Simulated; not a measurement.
# AlS (quartet): correlated methods under varied settings at distance Al1–S2 = 2.012 Å

What do other methods and options give for AlS (quartet) at this geometry, and how long do they take?

Computed with an electronic-structure code, Gaussian basis. Level: the settings change from run to run.

23 further runs of the same task are left out: 16 that didn't finish, 7 set aside as unsound or not needed. Runs told in other sessions of the task aren't counted.

## 1. The geometry

The geometry derives from a PBE0/def2-TZVP stationary point (not a proven minimum). One bond is set to the value named and the two fragments are kept rigid.

2 atoms, charge 0, spin multiplicity 4.

Atoms are counted from 1 here; the program's logs count them from 0.

Bond lengths: Al1–S2 2.012 Å.

As a file:

```xyz
2
charge 0, multiplicity 4
Al    0.00000    0.00000    0.00000
S     0.00000    0.00000    2.01200
```

## 2. CASCI(7,6)/6-31G

in.yaml

```yaml
crystal:
  periodic: [false, false, false]
  atoms:
    - {symbol: Al, position_ang: [0.000000, 0.000000, 0.000000]}
    - {symbol: S, position_ang: [0.000000, 0.000000, 2.012000]}
basis:
  gaussian: {orbitals: 6-31G}
magnetization: {spin_polarized: false, initial_magnetization: 3}
correlation: {active_space: {window: {electrons: 7, orbitals: 6}, fixed_orbitals: true}}
accuracy: high
output: {forces: true}
```

Launch:

```sh
> dft run in.yaml --threads 1 --pin off --events-out ev --progress --plain --max-ram 2393MiB
```

The program printed:

```text
Functional definition: HF
  name "HF"
  cite "Fock, Z. Phys. 61, 126 (1930) doi:10.1007/BF01340294"
  parent pbe
  exchange = exact_x
  correlation = 0
519 factors; integrals over basis functions are off by at most 3.1e-9 eV
mean field evaluation 1: about -17395.0297 eV, gradient 6.5e0 eV
mean field evaluation 2: about -17395.0360 eV, gradient 6.6e0 eV
mean field evaluation 4: about -17395.8366 eV, gradient 9.8e-1 eV
mean field evaluation 8: about -17395.8694 eV, gradient 1.3e-4 eV
mean field evaluation 16: about -17395.9200 eV, gradient 3.5e-1 eV
mean field evaluation 32: about -17396.1642 eV, gradient 2.2e-8 eV
mean field evaluation 64: about -17396.1642 eV, gradient 1.5e-8 eV
mean field evaluation 96: about -17395.8694 eV, gradient 1.7e-3 eV
mean field evaluation 128: about -17396.0857 eV, gradient 1.4e0 eV
mean field -17396.16417772 eV, -639.2972419875 hartree, gradient 8.0e-9 eV, S^2 3.750000; 9 other end points of the search recorded, 0 dependent functions left out
reference -17396.16417772 eV, -639.2972419875 hartree; 16, 13 occupied and 10, 13 virtual orbitals, 519 factors
state -17396.30736233 eV, -639.3025039250 hartree
the calculation of the forces begins
Total energy: -17396.30736233 eV, -639.3025039250 hartree
Atom 0 at     0.000000     0.000000     0.000000 Å, force    -0.000000     0.000000    -6.127433 eV/Å
Atom 1 at     0.000000     0.000000     2.012000 Å, force     0.000000    -0.000000     6.127433 eV/Å
Dipole moment:    -0.000000    -0.000000    -0.327853 e Å
```

It took 0.99 s on 1 thread of INTEL XEON PLATINUM 8581C at 2.30GHz, shared host.

From the report: 22 determinants; active occupations 2.00, 1.89, 1.10, 1.00, 0.90, 0.11.

## 3. NEVPT4(SD)(7,5)/6-31G

in.yaml

```yaml
crystal:
  periodic: [false, false, false]
  atoms:
    - {symbol: Al, position_ang: [0.000000, 0.000000, 0.000000]}
    - {symbol: S, position_ang: [0.000000, 0.000000, 2.012000]}
basis:
  gaussian: {orbitals: 6-31G}
magnetization: {spin_polarized: false, initial_magnetization: 3}
correlation: {method: fic_nevpt4_sd, electrons: outside_noble_gas, active_space: {window: {electrons: 7, orbitals: 5}, states: [{multiplicity: 4, weights: [1, 1, 1, 1]}]}}
```

The command is unchanged.

The program printed:

```text
Functional definition: HF
  name "HF"
  cite "Fock, Z. Phys. 61, 126 (1930) doi:10.1007/BF01340294"
  parent pbe
  exchange = exact_x
  correlation = 0
499 factors; integrals over basis functions are off by at most 7.1e-8 eV
mean field evaluation 1: about -17395.0312 eV, gradient 6.5e0 eV
mean field evaluation 2: about -17395.0361 eV, gradient 6.6e0 eV
mean field evaluation 4: about -17395.8367 eV, gradient 9.8e-1 eV
mean field evaluation 8: about -17395.8694 eV, gradient 1.2e-4 eV
mean field evaluation 16: about -17395.9192 eV, gradient 3.4e-1 eV
mean field evaluation 32: about -17395.8694 eV, gradient 1.5e-4 eV
mean field evaluation 64: about -17395.5021 eV, gradient 5.9e0 eV
mean field evaluation 96: about -17395.9241 eV, gradient 1.1e0 eV
mean field evaluation 128: about -17395.8694 eV, gradient 1.3e-6 eV
mean field -17396.16417769 eV, -639.2972419864 hartree, gradient 3.2e-6 eV, S^2 3.750000; 9 other end points of the search recorded, 0 dependent functions left out
reference -17396.16417769 eV, -639.2972419864 hartree; 16, 13 occupied and 10, 13 virtual orbitals, 499 factors
state -17395.99002204 eV, -639.2908418844 hartree
state -17395.71643477 eV, -639.2807877377 hartree
state -17393.74646000 eV, -639.2083925000 hartree
state -17392.15871061 eV, -639.1500437864 hartree
state -17395.99002204 eV, -639.2908418844 hartree; corrected -17397.63453308 eV, -639.3512765504 hartree
state -17395.71643477 eV, -639.2807877377 hartree; corrected -17397.31275039 eV, -639.3394512547 hartree
state -17393.74646000 eV, -639.2083925000 hartree; corrected -17395.43680742 eV, -639.2705116222 hartree
state -17392.15871061 eV, -639.1500437864 hartree; corrected -17394.54296342 eV, -639.2376634610 hartree
Total energy: -17396.23176358 eV, -639.2997257221 hartree
```

Wall time 1.1 s (1 thread of INTEL XEON PLATINUM 8581C at 2.30GHz, shared host).

From the report: 2 determinants; active occupations (of the averaged states) 1.75, 1.50, 1.50, 1.25, 1.00.

## 4. CCSD on ROHF/def2-SVPD

in.yaml

```yaml
crystal:
  periodic: [false, false, false]
  atoms:
    - {symbol: Al, position_ang: [0.000000, 0.000000, 0.000000]}
    - {symbol: S, position_ang: [0.000000, 0.000000, 2.012000]}
basis:
  gaussian: {orbitals: def2-SVPD}
magnetization: {spin_polarized: false, initial_magnetization: 3}
correlation: {method: ccsd, electrons: outside_noble_gas}
accuracy: high
```

Launched as before.

The program printed:

```text
Functional definition: HF
  name "HF"
  cite "Fock, Z. Phys. 61, 126 (1930) doi:10.1007/BF01340294"
  parent pbe
  exchange = exact_x
  correlation = 0
807 factors; integrals over basis functions are off by at most 3.3e-9 eV
mean field evaluation 1: about -17391.4158 eV, gradient 7.0e0 eV
mean field evaluation 2: about -17391.4215 eV, gradient 7.0e0 eV
mean field evaluation 4: about -17392.3551 eV, gradient 1.3e0 eV
mean field evaluation 8: about -17392.3973 eV, gradient 1.6e-4 eV
mean field evaluation 16: about -17392.6188 eV, gradient 6.5e-1 eV
mean field evaluation 32: about -17392.6125 eV, gradient 3.9e-1 eV
mean field evaluation 64: about -17392.3973 eV, gradient 2.0e-6 eV
mean field evaluation 96: about -17392.3973 eV, gradient 9.4e-8 eV
mean field evaluation 128: about -17392.3973 eV, gradient 2.8e-8 eV
mean field evaluation 160: about -17392.6728 eV, gradient 2.2e-8 eV
mean field evaluation 192: about -17389.2954 eV, gradient 1.2e0 eV
mean field evaluation 224: about -17390.4348 eV, gradient 2.5e-1 eV
mean field evaluation 256: about -17389.7568 eV, gradient 4.2e-2 eV
mean field evaluation 288: about -17389.7555 eV, gradient 3.1e-1 eV
mean field evaluation 320: about -17392.3973 eV, gradient 1.0e-2 eV
mean field evaluation 352: about -17389.3116 eV, gradient 3.2e-3 eV
mean field evaluation 384: about -17389.7570 eV, gradient 1.5e-4 eV
mean field evaluation 416: about -17389.7570 eV, gradient 4.7e-4 eV
mean field evaluation 448: about -17392.6727 eV, gradient 8.0e-2 eV
mean field evaluation 480: about -17390.4316 eV, gradient 6.9e-3 eV
mean field evaluation 512: about -17389.7568 eV, gradient 4.4e-2 eV
mean field evaluation 544: about -17389.7018 eV, gradient 5.4e-1 eV
mean field -17392.67281220 eV, -639.1689366713 hartree, gradient 2.2e-8 eV, S^2 3.750000; 14 other end points of the search recorded, 0 dependent functions left out
mean field evaluation 576: about -17391.3095 eV, gradient 6.7e0 eV
mean field evaluation 608: about -17392.8040 eV, gradient 1.7e-1 eV
determinant -17392.67281220 eV, -639.1689366713 hartree, with singles and doubles -17397.02408288 eV, -639.3288429195 hartree
determinant -17392.39725196 eV, -639.1588100192 hartree, with singles and doubles -17396.73641416 eV, -639.3182712890 hartree
determinant -17390.43160891 eV, -639.0865739696 hartree, with singles and doubles -17394.88610548 eV, -639.2502736989 hartree
determinant -17389.75700063 eV, -639.0617825726 hartree, with singles and doubles -17394.39554090 eV, -639.2322457833 hartree
determinant -17389.31157725 eV, -639.0454135652 hartree, with singles and doubles -17394.08696159 eV, -639.2209057028 hartree
determinant -17392.67281220 eV, -639.1689366713 hartree, with singles and doubles -17397.04145560 eV, -639.3294813550 hartree
determinant -17392.39725196 eV, -639.1588100192 hartree, with singles and doubles -17396.75589155 eV, -639.3189870699 hartree
10 core orbitals not correlated: weight in the atoms' cores, before any rotation towards them, 1.000 or more for the frozen orbitals, at most 0.000 for the correlated occupied ones
reference -17392.67281220 eV, -639.1689366713 hartree; 6, 3 occupied and 35, 38 virtual orbitals, 807 factors
second order -3.66484249 eV of doubles, -0.08485807 eV of singles
cycle   1  -4.36864330 eV  change    9.7e-8 eV  update   1.3e-6
cycle   2  -4.36864304 eV  change    2.6e-7 eV  update   8.0e-7
cycle   3  -4.36864312 eV  change   -7.5e-8 eV  update   3.4e-7
cycle   4  -4.36864309 eV  change    2.8e-8 eV  update   1.2e-7
cycle   5  -4.36864311 eV  change   -2.1e-8 eV  update   5.9e-8
cycle   6  -4.36864311 eV  change    2.7e-9 eV  update   3.2e-8
cycle   7  -4.36864310 eV  change    6.7e-9 eV  update   2.1e-8
cycle   8  -4.36864304 eV  change    6.2e-8 eV  update   7.0e-8
cycle   9  -4.36864303 eV  change    9.5e-9 eV  update   3.4e-8
cycle  10  -4.36864302 eV  change    6.8e-9 eV  update   2.3e-8
cycle  11  -4.36864301 eV  change    9.4e-9 eV  update   1.6e-8
cycle  12  -4.36864301 eV  change    5.9e-9 eV  update   8.6e-9
cycle  13  -4.36864300 eV  change    3.8e-9 eV  update   3.9e-9
cycle  14  -4.36864300 eV  change    1.1e-9 eV  update   1.6e-9
cycle  15  -4.36864300 eV  change   3.2e-10 eV  update  6.2e-10
Total energy: -17397.04145520 eV, -639.3294813405 hartree
```

It took 6.5 s on 1 thread of INTEL XEON PLATINUM 8581C at 2.30GHz, shared host.

From the report: correlation -4.3686 eV; T1 0.024; largest double amplitude 0.07.

## 5. CCSDT(Q)/B/6-31G

in.yaml

```yaml
crystal:
  periodic: [false, false, false]
  atoms:
    - {symbol: Al, position_ang: [0.000000, 0.000000, 0.000000]}
    - {symbol: S, position_ang: [0.000000, 0.000000, 2.012000]}
basis:
  gaussian: {orbitals: 6-31G}
magnetization: {spin_polarized: false, initial_magnetization: 3}
hamiltonian: {xc: {name: PBE0}}
correlation: {method: ccsdt_q_b, electrons: all}
```

Same command.

The program printed:

```text
Functional definition: PBE0
  name "PBE0"
  cite "Adamo & Barone, J. Chem. Phys. 110, 6158 (1999) doi:10.1063/1.478522"
  cite "Perdew, Burke & Ernzerhof, Phys. Rev. Lett. 77, 3865 (1996) doi:10.1103/PhysRevLett.77.3865"
  parent pbe
  parameter a = 0.25
  parameter kappa = 0.804
  parameter beta = 0.06672455060314922
  exchange = (1 - a)*pbe_x(kappa = kappa, mu = beta*pi^2/3) + a*exact_x
  correlation = pbe_c(beta = beta)
499 factors; integrals over basis functions are off by at most 7.1e-8 eV
mean field evaluation 1: about -17419.6660 eV, gradient 7.1e0 eV
mean field evaluation 2: about -17419.6654 eV, gradient 7.1e0 eV
mean field evaluation 4: about -17419.9566 eV, gradient 1.1e0 eV
mean field evaluation 8: about -17419.9642 eV, gradient 4.5e-3 eV
mean field evaluation 16: about -17419.7229 eV, gradient 1.0e0 eV
mean field -17419.96416640 eV, -640.1718754396 hartree, gradient 1.5e-6 eV, S^2 3.750000; 2 other end points of the search recorded, 0 dependent functions left out
mean field evaluation 32: about -17395.8992 eV, gradient 6.8e-3 eV
mean field evaluation 64: about -17396.1391 eV, gradient 2.2e0 eV
reference -17395.97262799 eV, -639.2902026649 hartree; 16, 13 occupied and 10, 13 virtual orbitals, 499 factors
second order -1.43359449 eV of doubles, -0.16847040 eV of singles
cycle   1  -1.70830791 eV  change   -1.1e-1 eV  update   6.2e-2
cycle   2  -1.81818710 eV  change   -1.1e-1 eV  update   2.9e-2
cycle   3  -1.87875050 eV  change   -6.1e-2 eV  update   1.9e-2
cycle   4  -1.89030439 eV  change   -1.2e-2 eV  update   1.4e-2
cycle   5  -1.89634447 eV  change   -6.0e-3 eV  update   1.3e-2
cycle   6  -1.90242820 eV  change   -6.1e-3 eV  update   1.3e-2
cycle   7  -1.91622228 eV  change   -1.4e-2 eV  update   1.2e-2
cycle   8  -1.95847417 eV  change   -4.2e-2 eV  update   1.2e-2
cycle   9  -2.08073767 eV  change   -1.2e-1 eV  update   1.1e-2
cycle  10  -2.05991340 eV  change    2.1e-2 eV  update   4.8e-3
cycle  11  -2.09624803 eV  change   -3.6e-2 eV  update   3.7e-3
cycle  12  -2.08327530 eV  change    1.3e-2 eV  update   1.5e-3
cycle  13  -2.09526559 eV  change   -1.2e-2 eV  update   1.1e-3
cycle  14  -2.08625529 eV  change    9.0e-3 eV  update   6.3e-4
cycle  15  -2.09176682 eV  change   -5.5e-3 eV  update   5.9e-4
cycle  16  -2.09040674 eV  change    1.4e-3 eV  update   1.5e-4
cycle  17  -2.09077480 eV  change   -3.7e-4 eV  update   9.9e-5
cycle  18  -2.09098540 eV  change   -2.1e-4 eV  update   4.2e-5
cycle  19  -2.09099034 eV  change   -4.9e-6 eV  update   1.6e-5
cycle  20  -2.09098329 eV  change    7.0e-6 eV  update   8.3e-6
cycle  21  -2.09097855 eV  change    4.7e-6 eV  update   3.2e-6
cycle  22  -2.09097583 eV  change    2.7e-6 eV  update   1.7e-6
cycle  23  -2.09097646 eV  change   -6.4e-7 eV  update   1.3e-6
perturbative correction -0.01505824 eV, -0.0005533802 hartree
WARN: these amplitudes may be one of several solutions (largest doubles amplitude 0.90, level shift 0.00 eV)
Total energy: -17398.07866269 eV, -639.3675980127 hartree
```

It took 30 s on 1 thread of INTEL XEON PLATINUM 8581C at 2.30GHz, shared host; peak memory 1.2 GiB.

From the report: correlation -2.1060 eV; T1 0.012; largest double amplitude 0.90. The orbitals are Kohn-Sham ones, so correlation energy and T1 don't compare with those on Hartree-Fock orbitals. The report flags that the cluster equations may have other roots.

## 6. CCSDT(Q)/def2-SVP

in.yaml

```yaml
crystal:
  periodic: [false, false, false]
  atoms:
    - {symbol: Al, position_ang: [0.000000, 0.000000, 0.000000]}
    - {symbol: S, position_ang: [0.000000, 0.000000, 2.012000]}
basis:
  gaussian: {orbitals: def2-SVP}
magnetization: {spin_polarized: true, initial_magnetization: 3}
hamiltonian: {xc: {name: PBE0}}
correlation: {method: ccsdt_q, electrons: outside_noble_gas}
accuracy: high
scf: {lower_state_search: off}
output: {forces: true}
```

Same command.

The program printed:

```text
Functional definition: PBE0
  name "PBE0"
  cite "Adamo & Barone, J. Chem. Phys. 110, 6158 (1999) doi:10.1063/1.478522"
  cite "Perdew, Burke & Ernzerhof, Phys. Rev. Lett. 77, 3865 (1996) doi:10.1103/PhysRevLett.77.3865"
  parent pbe
  parameter a = 0.25
  parameter kappa = 0.804
  parameter beta = 0.06672455060314922
  exchange = (1 - a)*pbe_x(kappa = kappa, mu = beta*pi^2/3) + a*exact_x
  correlation = pbe_c(beta = beta)
these checks for a lower state are left out or cut short: starts, cluster_reference, orbital_swaps, neighbouring_geometries, increment
571 factors; integrals over basis functions are off by at most 4.0e-9 eV
mean field evaluation 1: about -17415.5482 eV, gradient 5.3e0 eV
mean field evaluation 2: about -17415.6034 eV, gradient 5.2e0 eV
mean field evaluation 4: about -17415.8780 eV, gradient 1.1e0 eV
mean field evaluation 8: about -17415.8900 eV, gradient 9.1e-3 eV
mean field evaluation 16: about -17416.0134 eV, gradient 6.9e-1 eV
mean field -17416.19054536 eV, -640.0331974240 hartree, gradient 3.7e-8 eV, S^2 3.753824; 0 other end points of the search recorded, 0 dependent functions left out
10 core orbitals not correlated: weight in the atoms' cores, before any rotation towards them, 1.000 or more for the frozen orbitals, at most 0.000 for the correlated occupied ones
reference -17392.30729991 eV, -639.1555043422 hartree; 6, 3 occupied and 20, 23 virtual orbitals, 571 factors
second order -3.55161114 eV of doubles, -0.11680197 eV of singles
cycle   1  -4.00028724 eV  change   -3.3e-1 eV  update   6.0e-2
cycle   2  -4.16814081 eV  change   -1.7e-1 eV  update   2.9e-2
cycle   3  -4.27157682 eV  change   -1.0e-1 eV  update   1.8e-2
cycle   4  -4.27250513 eV  change   -9.3e-4 eV  update   1.2e-2
cycle   5  -4.27915673 eV  change   -6.7e-3 eV  update   1.0e-2
cycle   6  -4.28534259 eV  change   -6.2e-3 eV  update   9.4e-3
cycle   7  -4.29159452 eV  change   -6.3e-3 eV  update   9.2e-3
cycle   8  -4.31314104 eV  change   -2.2e-2 eV  update   8.9e-3
cycle   9  -4.31414826 eV  change   -1.0e-3 eV  update   8.0e-3
cycle  10  -4.33744513 eV  change   -2.3e-2 eV  update   7.9e-3
cycle  11  -4.43500469 eV  change   -9.8e-2 eV  update   6.5e-3
cycle  12  -4.39198160 eV  change    4.3e-2 eV  update   3.5e-3
cycle  13  -4.41221246 eV  change   -2.0e-2 eV  update   1.8e-3
cycle  14  -4.40481592 eV  change    7.4e-3 eV  update   6.5e-4
cycle  15  -4.40693901 eV  change   -2.1e-3 eV  update   4.1e-4
cycle  16  -4.40809289 eV  change   -1.2e-3 eV  update   1.5e-4
cycle  17  -4.40784413 eV  change    2.5e-4 eV  update   4.7e-5
cycle  18  -4.40800818 eV  change   -1.6e-4 eV  update   2.2e-5
cycle  19  -4.40783063 eV  change    1.8e-4 eV  update   2.1e-5
cycle  20  -4.40786711 eV  change   -3.6e-5 eV  update   7.9e-6
cycle  21  -4.40786594 eV  change    1.2e-6 eV  update   3.0e-6
cycle  22  -4.40786555 eV  change    3.8e-7 eV  update   1.5e-6
cycle  23  -4.40786736 eV  change   -1.8e-6 eV  update   6.9e-7
cycle  24  -4.40786685 eV  change    5.1e-7 eV  update   3.1e-7
cycle  25  -4.40786706 eV  change   -2.2e-7 eV  update   1.6e-7
cycle  26  -4.40786707 eV  change   -4.9e-9 eV  update   8.4e-8
cycle  27  -4.40786705 eV  change    1.9e-8 eV  update   4.2e-8
cycle  28  -4.40786710 eV  change   -5.5e-8 eV  update   2.2e-8
cycle  29  -4.40786710 eV  change    1.2e-9 eV  update   1.2e-8
cycle  30  -4.40786709 eV  change    9.3e-9 eV  update   6.4e-9
cycle  31  -4.40786708 eV  change    1.4e-8 eV  update   3.4e-9
cycle  32  -4.40786707 eV  change    6.7e-9 eV  update   1.9e-9
cycle  33  -4.40786707 eV  change    1.3e-9 eV  update   1.2e-9
cycle  34  -4.40786707 eV  change   -2.5e-9 eV  update  6.8e-10
cycle  35  -4.40786707 eV  change  -1.5e-11 eV  update  2.7e-10
perturbative correction -0.05857133 eV, -0.0021524568 hartree
WARN: these amplitudes may be one of several solutions (largest doubles amplitude 0.72, level shift 0.00 eV)
the calculation of the forces begins
Total energy: -17396.77373831 eV, -639.3196429262 hartree
Atom 0 at     0.000000     0.000000     0.000000 Å, force     0.000000    -0.000000    -4.475818 eV/Å
Atom 1 at     0.000000     0.000000     2.012000 Å, force    -0.000000    -0.000000     4.475818 eV/Å
Dipole moment:    -0.000000    -0.000000    -0.062393 e Å
Checks for a lower state left out: starts, cluster_reference, orbital_swaps, neighbouring_geometries, increment
```

Run time: 36 s. Hardware: 1 thread of INTEL XEON PLATINUM 8581C at 2.30GHz, shared host; peak memory 0.63 GiB.

From the report: ⟨S²⟩ of the determinant 3.754 (pure quartet: 3.75); correlation -4.4664 eV; T1 0.012; largest double amplitude 0.72. The orbitals are Kohn-Sham ones, so correlation energy and T1 don't compare with those on Hartree-Fock orbitals. The report flags that the cluster equations may have other roots.

## 7. The runs in one table

Where basis and cores are those of an earlier FCI/6-31G run (-17397.9145 eV), and the records show the same count of frozen orbitals and kind of state, the miss against it is given; a blank cell means that this couldn't be shown. † marks a result that the program doubts.

| level | correlated | functions | energy (eV) | from FCI (meV) | time |
| --- | --- | --- | --- | --- | --- |
| CASCI(7,6)/6-31G |  | 26 | -17396.3074 | 1607.1 | 0.99 s |
| NEVPT4(SD)(7,5)/6-31G (mean of several states) | outside noble gas | 26 | -17396.2318 |  | 1.1 s |
| CCSD on ROHF/def2-SVPD | outside noble gas | 51 | -17397.0415 |  | 6.5 s |
| CCSDT(Q)/B/6-31G (on PBE0 orbitals) † | all | 26 | -17398.0787 |  | 30 s |
| CCSDT(Q)/def2-SVP (on PBE0 orbitals) † | outside noble gas | 36 | -17396.7737 |  | 36 s |

## 8. Outcome

| quantity | value |
| --- | --- |
| runs | 5 |
| quickest | CASCI(7,6)/6-31G, 0.99 s |
| slowest | CCSDT(Q)/def2-SVP (on PBE0 orbitals) †, 36 s |

In words: Total energies in different bases, with other cores or another treatment of relativity can't be set against each other. CCSDT(Q)/def2-SVP (on PBE0 orbitals) † took 36 times as long as CASCI(7,6)/6-31G; the jobs differ in more than the method. Hartree-Fock, CASSCF and CASCI lack dynamic correlation by design.

Hardware for the timed runs behind this: one thread of Intel Xeon Platinum 8581C. The machines were shared, and the program was a development build.
